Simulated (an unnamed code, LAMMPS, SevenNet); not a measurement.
## How well does each level of theory give the elastic constant C11 of zinc-blende ZnTe?

Reference value: 71.1 GPa (measured, temperature not stated, not corrected to a static lattice; as tabulated in Oses et al. (2018), arXiv:1811.08464).

Q: What do BOP CdZnTe_v2.bop.table, SevenNet-0, SevenNet-l3i5, LDA, PBE, PBEsol, r²SCAN, HSE06, PBE0 give, and how far is each from the reference?

A: 
```csv
level (code),value (GPa),cell (Å³/atom),difference (%)
BOP CdZnTe_v2.bop.table (LAMMPS),78.3,27.39,+10.1
SevenNet-0 (SevenNet),55.9,29.56,-21
SevenNet-l3i5 (SevenNet),59.9,29.58,-15.8
LDA (unnamed code),78.1,26.93,+9.8
PBE (unnamed code),63.1,29.49,-11.3
PBEsol (unnamed code),71.3,27.90,+0.3
r²SCAN (unnamed code),71.6,28.56,+0.7
HSE06 (unnamed code),68.9,29.01,-3.1
PBE0 (unnamed code),70.0,28.92,-1.5
```

Leaving aside BOP CdZnTe_v2.bop.table, which can be fitted to such values or carry a doubt: The reference's temperature isn't stated, so close values are not ranked against it.

The reference has no zero-point or thermal correction, while the calculations are for a static lattice, so the differences are not the levels' errors alone. A static lattice is as a rule stiffer than a warm one, by over a tenth in soft solids.  BOP CdZnTe_v2.bop.table: the potential file covers more elements than this solid holds. Each level is taken at its own relaxed cell. Cutoffs and k meshes differ between the levels. The unnamed code's density-functional and Hartree–Fock values are scalar-relativistic unless marked +SOC, with PAW data made under PBE.

Empirical potentials (BOP CdZnTe_v2.bop.table) are fitted to chosen data, which need not cover the solid at hand: agreement can be built in, and what lay outside the fit can be far off. Machine-learned potentials (SevenNet-0, SevenNet-l3i5) are trained on DFT data, which may include these solids.

Differences are worked out from the printed values.

The unnamed code is a first-principles code.
